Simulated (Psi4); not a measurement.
# CO2 (carbon dioxide): M06-L/cc-pVTZ

Aim: the vertical ionisation energy of CO2 (carbon dioxide) at M06-L/cc-pVTZ, from 2 runs. 

The results are computed with Psi4 1.11.

**The experiment to reproduce.**

NIST CCCBDB quotes, for the gas: vertical ionisation energy 13.78 eV.

The runs below are set against these values where they give the same quantity.

**1. Starting point**

The species is CO2 (3 atoms), meant as a singlet with charge 0. As SMILES, `O=C=O`. Geometry: relaxed at PBE0-D4/def2-TZVP.

Bond lengths: O1–C2 1.157 Å, C2–O3 1.157 Å. Angles: O1–C2–O3 180.0°.

**2. Energy and forces at M06-L/cc-pVTZ**

The input, calc.dat:

```
memory 2200 mb

molecule geom {
  O      0.70226002    -2.06339196     0.16673054
  C      0.00022677     0.00009449     0.00013228
  O     -0.70250569     2.06329747    -0.16684392
  units au
  symmetry c1
}

set basis cc-pVTZ
set puream true
set e_convergence 1e-09
set d_convergence 1e-08
set scf_type pk
set dft_radial_points 99
set dft_spherical_points 590

energy_value, wavefunction = gradient('m06-l', return_wfn=True)
oeprop(wavefunction, 'MULLIKEN_CHARGES', 'QUADRUPOLE', 'DIPOLE')
print_variables()
```

Command:

```console
$ psi4 -i calc.dat -o calc.out -n 1
```

calc.out:

```text
[...]
  Running in c1 symmetry.
[...]
  Nuclear repulsion =   58.554711799711953
[...]
  Multiplicity = 1
[...]
  Nalpha       = 11
  Nbeta        = 11
[...]
    Number of basis functions: 90
[...]
   @RKS iter   1:  -188.51105344723246   -2.84513e-01   7.04869e-03 DIIS/ADIIS
[...]
   @RKS iter  10:  -188.63999691713795   -4.17799e-12   4.58342e-09 DIIS
[...]
    Orbital Energies [Eh]
    ---------------------
    Doubly Occupied:
       1A    -19.046744     2A    -19.046724     3A    -10.221907
       4A     -1.129276     5A     -1.090078     6A     -0.527418
       7A     -0.479063     8A     -0.479063     9A     -0.477537
      10A     -0.339856    11A     -0.339856
[...]
  @RKS Final Energy:  -188.63999691713795
   => Energetics <=
    Nuclear Repulsion Energy =             58.5547117997119528
    One-Electron Energy =                -373.4066312243899688
    Two-Electron Energy =                 148.7955691250474786
    DFT Exchange-Correlation Energy =     -22.5836466175073873
    Empirical Dispersion Energy =           0.0000000000000000
    VV10 Nonlocal Energy =                  0.0000000000000000
    Total Energy =                       -188.6399969171379496
[...]
  -Total Gradient:
     Atom            X                  Y                   Z
    ------   -----------------  -----------------  -----------------
       1       -0.002358554587     0.006853815873    -0.000000000000
       2        0.000055003719     0.000034057401     0.000000000000
       3        0.002303576707    -0.006887864831     0.000000000000
[...]
 Multipole Moments:
 ------------------------------------------------------------------------------------
     Multipole            Electronic (a.u.)      Nuclear  (a.u.)        Total (a.u.)
 ------------------------------------------------------------------------------------
 L = 1.  Multiply by 2.5417464519 to convert [e a0] to [Debye]
 Dipole X            :          0.0002012           -0.0000006            0.0002006
 Dipole Y            :          0.0000856           -0.0000002            0.0000854
 Dipole Z            :          0.0000000            0.0000000            0.0000000
 Magnitude           :                                                    0.0002180
 L = 2.  Multiply by 1.3450342976 to convert [e a0^2] to [Debye ang]
 Quadrupole XX       :        -18.9685037            7.8920499          -11.0764538
 Quadrupole XY       :         24.2291788          -23.2619112            0.9672676
[...]
  Mulliken Charges: (a.u.)
   Center  Symbol    Alpha    Beta     Spin     Total
       1     O     4.13387  4.13387  0.00000 -0.26773
       2     C     2.73227  2.73227  0.00000  0.53545
       3     O     4.13386  4.13386  0.00000 -0.26772
   Total alpha = 11.00000, Total beta = 11.00000, Total charge =  0.00000
  Variable Map:
  ----------------------------------------------------------------------------
  "CURRENT ENERGY"              =>    -188.639996917138
  "CURRENT REFERENCE ENERGY"    =>    -188.639996917138
  "DD SOLVATION ENERGY"         =>       0.000000000000
[...]
```

It took 41 s on 1 thread of Intel Xeon at 2.50GHz (Skylake/Cascade Lake), shared host; peak memory 1.3 GiB.

**3. The doublet cation at the same level**

The input, job.py:

```python
import psi4

psi4.set_memory('2200 MB')
psi4.set_num_threads(1)
psi4.core.set_output_file('co2.out', False)

mol = psi4.geometry("""
1 2
O      0.371620    -1.091900     0.088230
C      0.000120     0.000050     0.000070
O     -0.371750     1.091850    -0.088290
symmetry c1
no_reorient
no_com
""")

options = {'basis': 'cc-pVTZ', 'reference': 'uks', 'puream': True, 'e_convergence': 1e-09, 'd_convergence': 1e-08, 'scf_type': 'pk', 'dft_radial_points': 99, 'dft_spherical_points': 590, 'maxiter': 100}
psi4.set_options(options)

result, w = psi4.gradient("m06-l", return_wfn=True)
psi4.oeprop(w, "LOWDIN_CHARGES", "MULLIKEN_CHARGES", "MAYER_INDICES", title="M06-L")
print('gradient / Eh bohr^-1')
print(result.np.round(6))
print(f'energy = {w.energy():.10f} Eh')
```

Command:

```console
$ python job.py
```

co2.out, cut to the lines that bear on the results:

```text
[...]
  Running in c1 symmetry.
[...]
  Nuclear repulsion =   58.554711849314685
[...]
  Multiplicity = 2
[...]
  Nalpha       = 11
  Nbeta        = 10
[...]
    Number of basis functions: 90
[...]
   @UKS iter   1:  -188.11198645103511    1.14554e-01   3.25333e-03 ADIIS/DIIS
[...]
   @UKS iter  11:  -188.14172469284421   -5.62750e-12   3.54437e-09 DIIS
[...]
   @S^2 Observed:                7.695142025E-01
[...]
  @UKS Final Energy:  -188.14172469284421
   => Energetics <=
    Nuclear Repulsion Energy =             58.5547118493146854
    One-Electron Energy =                -364.9965500552044091
    Two-Electron Energy =                 140.4882335530951991
    DFT Exchange-Correlation Energy =     -22.1881200400496930
    Empirical Dispersion Energy =           0.0000000000000000
    VV10 Nonlocal Energy =                  0.0000000000000000
    Total Energy =                       -188.1417246928442069
[...]
 Multipole Moments:
 ------------------------------------------------------------------------------------
     Multipole            Electronic (a.u.)      Nuclear  (a.u.)        Total (a.u.)
 ------------------------------------------------------------------------------------
 L = 1.  Multiply by 2.5417464519 to convert [e a0] to [Debye]
 Dipole X            :          0.0008028           -0.0006047            0.0001981
 Dipole Y            :          0.0002610           -0.0001890            0.0000721
 Dipole Z            :          0.0002292           -0.0001134            0.0001158
 Magnitude           :                                                    0.0002405
[...]
  -Total Gradient:
     Atom            X                  Y                   Z
    ------   -----------------  -----------------  -----------------
       1       -0.009912722363     0.029087298306    -0.002356827977
       2        0.000016981035     0.000014930741     0.000009908436
       3        0.009895588793    -0.029102292976     0.002346836899
[...]
  Mulliken Charges: (a.u.)
   Center  Symbol    Alpha    Beta     Spin     Total
       1     O     4.19923  3.62635  0.57288  0.17442
       2     C     2.60155  2.74728 -0.14573  0.65117
       3     O     4.19922  3.62636  0.57285  0.17442
   Total alpha = 11.00000, Total beta = 10.00000, Total charge =  1.00000
  Lowdin Charges: (a.u.)
   Center  Symbol    Alpha    Beta     Spin     Total
[...]
```

On the terminal:

```text
gradient / Eh bohr^-1
[[-9.9130e-03  2.9087e-02 -2.3570e-03]
 [ 1.7000e-05  1.5000e-05  1.0000e-05]
 [ 9.8960e-03 -2.9102e-02  2.3470e-03]]
energy = -188.1417246928 Eh
```

Wall time 55 s (1 thread of Intel Xeon at 2.50GHz (Skylake/Cascade Lake), shared host); peak memory 1.3 GiB.

**4. Results**

Level: M06-L/cc-pVTZ.

```
                                          quantity          value
                         singlet CO2: total energy  -188.64000 Eh
                        singlet CO2: dipole moment         0.00 D
                          singlet CO2: HOMO energy       -9.25 eV
                          singlet CO2: LUMO energy        0.47 eV
                        singlet CO2: HOMO–LUMO gap        9.72 eV
             singlet CO2: largest force on an atom     0.373 eV/Å
                      doublet cation: total energy  -188.14172 Eh
doublet cation: HOMO energy (highest over α and β)      -18.91 eV
 doublet cation: LUMO energy (lowest over α and β)      -17.87 eV
                              doublet cation: ⟨S²⟩          0.770
          doublet cation: largest force on an atom     1.585 eV/Å
vertical ionisation energy (to the doublet cation)      13.559 eV
```

**Reading.** The vertical ionisation energy comes to 13.56 eV (1308 kJ/mol). The largest force (singlet CO2) is 0.37 eV/Å: the shape isn't a stationary point for this species at this level. The negative HOMO energy of the first species, 9.25 eV, lies 4.31 eV below that difference. The measured vertical value is 13.78 eV (NIST CCCBDB): this level is 0.22 eV (1.6 %) too low. Mulliken charges (doublet cation) run from +0.17 on O1 to +0.65 on C2; they depend strongly on the basis.
